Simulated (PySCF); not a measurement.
# SiH2Cl− (SMILES [SiH2-]Cl): M06-2X/STO-3G

Aim: the vertical ionisation energy of SiH2Cl− at M06-2X/STO-3G, from 2 runs. The job is set up through a Python script.

The results are computed with PySCF 2.14.0.

11 further runs of the same task are left out: 3 that didn't finish, 8 set aside as unsound or not needed.

### 1 The molecule

The species is SiH2Cl− (4 atoms), meant as a singlet with charge -1. As SMILES, `[SiH2-]Cl`. The shape is that of a GFN2-xTB optimisation.

Bond lengths: Si1–Cl2 2.290 Å, Si1–H3 1.492 Å, Si1–H4 1.493 Å. Angles: Cl2–Si1–H3 95.2°, Cl2–Si1–H4 94.9°, H3–Si1–H4 98.8°.

### 2 The energy at M06-2X/STO-3G

File run.py:

```python
from pyscf import gto, dft

molecule = gto.Mole()
molecule.atom = '''
Si      -0.487890       0.431230       0.253920
Cl       1.672110      -0.122480       0.774530
H       -0.971070      -0.977580       0.165380
H       -0.213160       0.668840      -1.193830
'''
molecule.charge = -1
molecule.spin = 0
molecule.verbose = 3
molecule.max_memory = 1860
molecule.basis = 'sto-3g'
molecule.build()

ks = dft.RKS(molecule)
ks.xc = 'm06-2x'
ks.conv_tol = 1e-10
ks.grids.level = 5
ks.kernel()
if not ks.converged:
    ks = ks.newton().run(ks.mo_coeff, ks.mo_occ)

energy = ks.e_tot
print('E(%s) = %.9f' % ('M06-2X', energy))
```

Run with:

```
$ OMP_NUM_THREADS=1 python run.py
```

Standard output:

```text
converged SCF energy = -742.461873364976
E(M06-2X) = -742.461873365
```

It took 2.7 s on 1 thread of Arm Neoverse V2, shared host; peak memory 0.2 GiB.

### 3 Doublet neutral SiH2Cl, same level

File job.py:

```python
from pyscf import gto, dft

mol = gto.M(
    atom=[
    ('Si', (-0.487890, 0.431230, 0.253920)),
    ('Cl', (1.672110, -0.122480, 0.774530)),
    ('H', (-0.971070, -0.977580, 0.165380)),
    ('H', (-0.213160, 0.668840, -1.193830)),
],
    spin=1,
    verbose=4,
    basis='sto-3g',
    max_memory=1860,
)

mf = dft.UKS(mol, xc='m06-2x')
mf.grids.level = 5
mf.conv_tol = 1e-10
mf.kernel()
if not mf.converged:
    mf = mf.newton().run(mf.mo_coeff, mf.mo_occ)

e_final = mf.e_tot
print('E = %.10f Eh' % e_final)
```

Run with:

```
$ OMP_NUM_THREADS=1 python job.py
```

Standard output:

```text
PySCF version 2.14.0

[INPUT] num. atoms = 4
[INPUT] num. electrons = 33
[INPUT] charge = 0
[INPUT] spin (= nelec alpha-beta = 2S) = 1
[INPUT] symmetry False subgroup None
[INPUT] Mole.unit = angstrom
[INPUT] Symbol           X                Y                Z      unit          X                Y                Z       unit  Magmom
[INPUT]  1 Si    -0.487890000000   0.431230000000   0.253920000000 AA   -0.921978478914   0.814906596696   0.479839257550 Bohr   0.0
[INPUT]  2 Cl     1.672110000000  -0.122480000000   0.774530000000 AA    3.159829950146  -0.231453655737   1.463649575259 Bohr   0.0
[INPUT]  3 H     -0.971070000000  -0.977580000000   0.165380000000 AA   -1.835056347781  -1.847358464852   0.312522906481 Bohr   0.0
[INPUT]  4 H     -0.213160000000   0.668840000000  -1.193830000000 AA   -0.402814020712   1.263924421154  -2.256011739290 Bohr   0.0

nuclear repulsion = 71.4973053981813
number of shells = 12
number of NR pGTOs = 60
number of NR cGTOs = 20
basis = sto-3g
ecp = {}

******** <class 'pyscf.dft.uks.UKS'> ********
method = UKS
initial guess = minao
damping factor = 0
level_shift factor = 0
DIIS = <class 'pyscf.scf.diis.CDIIS'>
diis_start_cycle = 1
diis_space = 8
diis_damp = 0
SCF conv_tol = 1e-10
SCF conv_tol_grad = None
SCF max_cycles = 50
direct_scf = True
direct_scf_tol = 1e-13
number electrons alpha = 17  beta = 16
XC library pyscf.dft.libxc version 7.0.0
    S. Lehtola, C. Steigemann, M. J.T. Oliveira, and M. A.L. Marques.,  SoftwareX 7, 1–5 (2018)
XC functionals = m06-2x
    Y. Zhao and D. G. Truhlar.,  Theor. Chem. Acc. 120, 215 (2008)
    Y. Zhao and D. G. Truhlar.,  Theor. Chem. Acc. 120, 215 (2008)
radial grids:
    Treutler-Ahlrichs [JCP 102, 346 (1995); DOI:10.1063/1.469408] (M4) radial grids

becke partition: Becke, JCP 88, 2547 (1988); DOI:10.1063/1.454033
pruning grids: <function nwchem_prune>
grids dens level: 5
symmetrized grids: False
atomic radii adjust function: <function treutler_atomic_radii_adjust>
small_rho_cutoff = 0
Set gradient conv threshold to 1e-05
tot grids = 133680
init E= -741.809621597371
[... the frontier-level lines of each cycle are left out ...]


cycle= 1 E= -742.45813448638  delta_E= -0.649  |g|= 0.175  |ddm|= 1.55
cycle= 2 E= -742.485721651105  delta_E= -0.0276  |g|= 0.141  |ddm|= 0.856
cycle= 3 E= -742.508467430195  delta_E= -0.0227  |g|= 0.0114  |ddm|= 0.333
cycle= 4 E= -742.508977340843  delta_E= -0.00051  |g|= 0.00368  |ddm|= 0.0685
cycle= 5 E= -742.509046299516  delta_E= -6.9e-05  |g|= 0.00108  |ddm|= 0.029
cycle= 6 E= -742.509051972427  delta_E= -5.67e-06  |g|= 0.000183  |ddm|= 0.00988
cycle= 7 E= -742.509052075766  delta_E= -1.03e-07  |g|= 4.93e-05  |ddm|= 0.00109
cycle= 8 E= -742.509052083029  delta_E= -7.26e-09  |g|= 1.35e-05  |ddm|= 0.000282
cycle= 9 E= -742.509052083754  delta_E= -7.25e-10  |g|= 3.38e-06  |ddm|= 8.7e-05
cycle= 10 E= -742.509052083808  delta_E= -5.43e-11  |g|= 8.03e-07  |ddm|= 2.49e-05
Extra cycle  E= -742.509052083811  delta_E= -2.73e-12  |g|= 4.03e-07  |ddm|= 3.45e-06
converged SCF energy = -742.509052083811  <S^2> = 0.75175773  2S+1 = 2.001757
E = -742.5090520838 Eh
```

It took 5.1 s on 1 thread of Arm Neoverse V2, shared host; peak memory 0.22 GiB.

### 4 Outcome

Level: M06-2X/STO-3G.

| quantity | value |
| --- | --- |
| singlet SiH2Cl−: total energy | -742.46187 Eh |
| singlet SiH2Cl−: HOMO energy | 3.41 eV |
| singlet SiH2Cl−: LUMO energy | 13.11 eV |
| singlet SiH2Cl−: HOMO–LUMO gap (to an unbound level, set by the basis) | 9.70 eV |
| doublet neutral SiH2Cl: total energy | -742.50905 Eh |
| doublet neutral SiH2Cl: dipole moment | 4.12 D |
| doublet neutral SiH2Cl: HOMO energy (highest over α and β) | -6.43 eV |
| doublet neutral SiH2Cl: LUMO energy (lowest over α and β) | -0.37 eV |
| doublet neutral SiH2Cl: ⟨S²⟩ | 0.752 |
| vertical detachment energy (to the doublet neutral) | -1.284 eV |

In words: The species is unbound against losing an electron at this level, by 1.28 eV (−124 kJ/mol); missing correlation or diffuse functions can give that sign where the real anion is bound. In a minimal basis such a difference can be off by several eV, whatever the method. Mulliken charges (singlet SiH2Cl−) run from -0.62 on Cl2 to +0.16 on Si1; they depend strongly on the basis. The HOMO (singlet SiH2Cl−) lies at positive energy, 3.41 eV; only total energies tell whether the electron is bound. Mulliken charges (doublet neutral SiH2Cl) run from -0.39 on Cl2 to +0.59 on Si1.
